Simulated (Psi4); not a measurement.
**CH6Si (SMILES C[SiH3]): TPSSh/def2-TZVP**

Aim: the energy change on altering one bond length of CH6Si at TPSSh/def2-TZVP, from 2 runs. 

The calculation is run with Psi4 1.11.

4 further runs of the same task are left out: 4 that didn't finish.

**Experimental background.**

From NIST CCCBDB, for the gas: dipole moment 0.74 D.

How close the calculation comes is told below.

## 1. The molecule

CH6Si has 8 atoms, charge 0, and is taken as a singlet. SMILES: `C[SiH3]`. The shape is that of a PBE0-D4/def2-TZVP optimisation.

Bond lengths: C1–Si2 1.871 Å, C1–H3 1.092 Å, C1–H4 1.092 Å, C1–H5 1.092 Å, Si2–H6 1.488 Å, Si2–H7 1.488 Å, Si2–H8 1.488 Å. Some angles: C1–Si2–H6 110.7°, C1–Si2–H7 110.7°, C1–Si2–H8 110.7°, Si2–C1–H3 110.8°, Si2–C1–H4 110.8°, Si2–C1–H5 110.8°, H6–Si2–H7 108.2°, H6–Si2–H8 108.2°, H7–Si2–H8 108.2°, H3–C1–H4 108.1°.

## 2. Energy and forces at TPSSh/def2-TZVP

Contents of ch6si.py:

```python
import psi4

psi4.set_memory(1600000000)
psi4.set_num_threads(1)
psi4.set_output_file('output.dat', False)

molecule = psi4.geometry("""
0 1
C     -0.181500     0.239740    -0.940300
Si     0.162420    -0.214550     0.841500
H     -1.240470     0.112510    -1.175580
H      0.395470    -0.391420    -1.619800
H      0.086600     1.280720    -1.133860
H     -0.624960     0.646220     1.765390
H      1.605560    -0.040010     1.159870
H     -0.203110    -1.633210     1.102780
symmetry c1
""")

options = {'reference': 'rks', 'puream': True, 'e_convergence': 1e-09, 'd_convergence': 1e-08, 'scf_type': 'pk', 'dft_radial_points': 99, 'dft_spherical_points': 590}
psi4.set_options(options)

E, wfn = psi4.gradient("tpssh/def2-TZVP", return_wfn=True)
psi4.oeprop(wfn, "MULLIKEN_CHARGES", "MAYER_INDICES", "WIBERG_LOWDIN_INDICES", title="TPSSH")
print('gradient / Eh bohr^-1')
print(E.np.round(6))
print(f'energy = {wfn.energy():.10f} Eh')
```

Started as:

```bash
$ python ch6si.py
```

output.dat:

```text
[...]
  Running in c1 symmetry.
[...]
  Nuclear repulsion =   62.848655984179004
[...]
  Multiplicity = 1
[...]
  Nalpha       = 13
  Nbeta        = 13
[...]
    Number of basis functions: 104
[...]
   @RKS iter   1:  -330.97010230566741   -2.62911e-01   7.55994e-03 DIIS/ADIIS
[...]
   @RKS iter  10:  -331.26022358402327   -8.18545e-12   3.38105e-09 DIIS
[...]
    Orbital Energies [Eh]
    ---------------------
    Doubly Occupied:
       1A    -65.969291     2A    -10.100890     3A     -5.202142
       4A     -3.548974     5A     -3.548974     6A     -3.548549
       7A     -0.686327     8A     -0.501704     9A     -0.398795
      10A     -0.398793    11A     -0.322864    12A     -0.322863
      13A     -0.313994
[...]
  @RKS Final Energy:  -331.26022358402327
   => Energetics <=
    Nuclear Repulsion Energy =             62.8486559841790040
    One-Electron Energy =                -580.8351624745369008
    Two-Electron Energy =                 212.5874131961842579
    DFT Exchange-Correlation Energy =     -25.8611302898496511
    Empirical Dispersion Energy =           0.0000000000000000
    VV10 Nonlocal Energy =                  0.0000000000000000
    Total Energy =                       -331.2602235840233220
[...]
 Multipole Moments:
 ------------------------------------------------------------------------------------
     Multipole            Electronic (a.u.)      Nuclear  (a.u.)        Total (a.u.)
 ------------------------------------------------------------------------------------
 L = 1.  Multiply by 2.5417464519 to convert [e a0] to [Debye]
 Dipole X            :          0.2122825           -0.2712066           -0.0589241
 Dipole Y            :         -0.2804645            0.3582950            0.0778305
 Dipole Z            :          1.1000374           -1.4052898           -0.3052524
 Magnitude           :                                                    0.3204819
[...]
  -Total Gradient:
     Atom            X                  Y                   Z
    ------   -----------------  -----------------  -----------------
       1        0.000165046355    -0.000227003003     0.000879481817
       2       -0.000776389706     0.001026016380    -0.004019105928
       3        0.000508382459    -0.000045616171     0.000483550100
       4       -0.000159473192     0.000156708352     0.000663420383
       5       -0.000033175286    -0.000519966056     0.000465739978
       6       -0.000791834060     0.000865104350     0.000934409534
       7        0.001454667280     0.000175430427     0.000325059472
       8       -0.000367128670    -0.001430533582     0.000267083752
[...]
  Mulliken Charges: (a.u.)
   Center  Symbol    Alpha    Beta     Spin     Total
       1     C     3.24175  3.24175  0.00000 -0.48351
       2    SI     6.90417  6.90417  0.00000  0.19166
       3     H     0.43269  0.43269  0.00000  0.13461
       4     H     0.43269  0.43269  0.00000  0.13461
       5     H     0.43269  0.43269  0.00000  0.13461
       6     H     0.51866  0.51866  0.00000 -0.03733
       7     H     0.51866  0.51866  0.00000 -0.03733
       8     H     0.51866  0.51866  0.00000 -0.03733
   Total alpha = 13.00000, Total beta = 13.00000, Total charge = -0.00000
[...]
```

Standard output:

```text
gradient / Eh bohr^-1
[[ 1.650e-04 -2.270e-04  8.790e-04]
 [-7.760e-04  1.026e-03 -4.019e-03]
 [ 5.080e-04 -4.600e-05  4.840e-04]
 [-1.590e-04  1.570e-04  6.630e-04]
 [-3.300e-05 -5.200e-04  4.660e-04]
 [-7.920e-04  8.650e-04  9.340e-04]
 [ 1.455e-03  1.750e-04  3.250e-04]
 [-3.670e-04 -1.431e-03  2.670e-04]]
energy = -331.2602235840 Eh
```

Wall time 55 s (1 thread of Intel Xeon Platinum 8488C (Sapphire Rapids), shared host); peak memory 0.71 GiB.

## 3. The distorted shape

Contents of calc.in:

```
memory 1600 mb

molecule m {
  C
  Si 1 3.3672
  H 1 1.092228 2 110.80189
  H 1 1.092235 3 108.10966 2 121.59509
  H 1 1.092237 3 108.10933 4 116.80952
  H 2 1.488108 1 110.7078 3 -59.98094
  H 2 1.488112 6 108.20723 1 121.48456
  H 2 1.488111 6 108.20759 7 117.03026
  symmetry c1
  no_reorient
  no_com
}

set {
  basis                def2-TZVP
  reference            rks
  puream               true
  e_convergence        1e-09
  d_convergence        1e-08
  scf_type             pk
  dft_radial_points    99
  dft_spherical_points 590
}

result = gradient("tpssh")
```

Started as:

```bash
$ psi4 -n 1 calc.in calc.out
```

calc.out:

```text
[...]
  Running in c1 symmetry.
[...]
  Nuclear repulsion =   47.463555806133925
[...]
  Multiplicity = 1
[...]
  Nalpha       = 13
  Nbeta        = 13
[...]
    Number of basis functions: 104
[...]
   @RKS iter   1:  -330.60642500796280   -3.23541e-01   8.68115e-03 ADIIS/DIIS
[...]
   @RKS iter  13:  -331.11765604756283   -9.77707e-12   1.81575e-09 DIIS
[...]
    Orbital Energies [Eh]
    ---------------------
    Doubly Occupied:
       1A    -66.014299     2A    -10.133858     3A     -5.242567
       4A     -3.591723     5A     -3.588159     6A     -3.588159
       7A     -0.654108     8A     -0.522217     9A     -0.377850
      10A     -0.377849    11A     -0.349282    12A     -0.349281
      13A     -0.221890
[...]
  @RKS Final Energy:  -331.11765604756283
   => Energetics <=
    Nuclear Repulsion Energy =             47.4635558061339253
    One-Electron Energy =                -549.6015630670402743
    Two-Electron Energy =                 196.7074183143618598
    DFT Exchange-Correlation Energy =     -25.6870671010183180
    Empirical Dispersion Energy =           0.0000000000000000
    VV10 Nonlocal Energy =                  0.0000000000000000
    Total Energy =                       -331.1176560475628321
[...]
 Multipole Moments:
 ------------------------------------------------------------------------------------
     Multipole            Electronic (a.u.)      Nuclear  (a.u.)        Total (a.u.)
 ------------------------------------------------------------------------------------
 L = 1.  Multiply by 2.5417464519 to convert [e a0] to [Debye]
 Dipole X            :          0.0000051           -0.0000064           -0.0000013
 Dipole Y            :          0.0000368           -0.0000389           -0.0000021
 Dipole Z            :          3.0089201           -2.9257999            0.0831202
 Magnitude           :                                                    0.0831202
[...]
  -Total Gradient:
     Atom            X                  Y                   Z
    ------   -----------------  -----------------  -----------------
       1       -0.000001117731     0.000005700071     0.008480933866
       2        0.000000679104     0.000000925720     0.021207345989
       3        0.000000278893    -0.004336153227    -0.015472472137
       4        0.003751181628     0.002165316465    -0.015473594847
       5       -0.003750312878     0.002165064016    -0.015474044645
       6        0.000581977664     0.000335955958     0.005577037389
       7        0.000000377407    -0.000673424354     0.005577425066
       8       -0.000583176615     0.000336421150     0.005577240889
[...]
```

Run time: 57 s. Hardware: 1 thread of Intel Xeon Platinum 8488C (Sapphire Rapids), shared host; peak memory 0.7 GiB.

## 4. Results

At TPSSh/def2-TZVP:

| quantity | value |
| --- | --- |
| first shape: total energy | -331.26022 Eh |
| first shape: dipole moment | 0.81 D |
| first shape: HOMO energy | -8.54 eV |
| first shape: LUMO energy | 0.44 eV |
| first shape: HOMO–LUMO gap | 8.98 eV |
| first shape: largest force on an atom | 0.217 eV/Å |
| distorted shape: total energy | -331.11766 Eh |
| distorted shape: dipole moment | 0.21 D |
| distorted shape: HOMO energy | -6.04 eV |
| distorted shape: LUMO energy | -3.38 eV |
| distorted shape: HOMO–LUMO gap | 2.66 eV |
| distorted shape: largest force on an atom | 1.091 eV/Å |
| energy change with the C1–Si2 bond stretched from 1.871 to 3.367 Å | 3.879 eV |

One bond (distorted shape) is far stretched, which a spin-restricted single reference describes badly; a broken-symmetry solution may lie lower. With the C1–Si2 bond stretched from 1.871 to 3.367 Å the energy rises by 3.88 eV (374 kJ/mol). The first shape isn't relaxed at this level, so the change isn't measured from a minimum. A restricted reference can't describe the breaking bond well at this length. Experiment gives 0.74 D for the dipole moment (NIST CCCBDB), so the computed value is 0.07 D (10 %) too high.
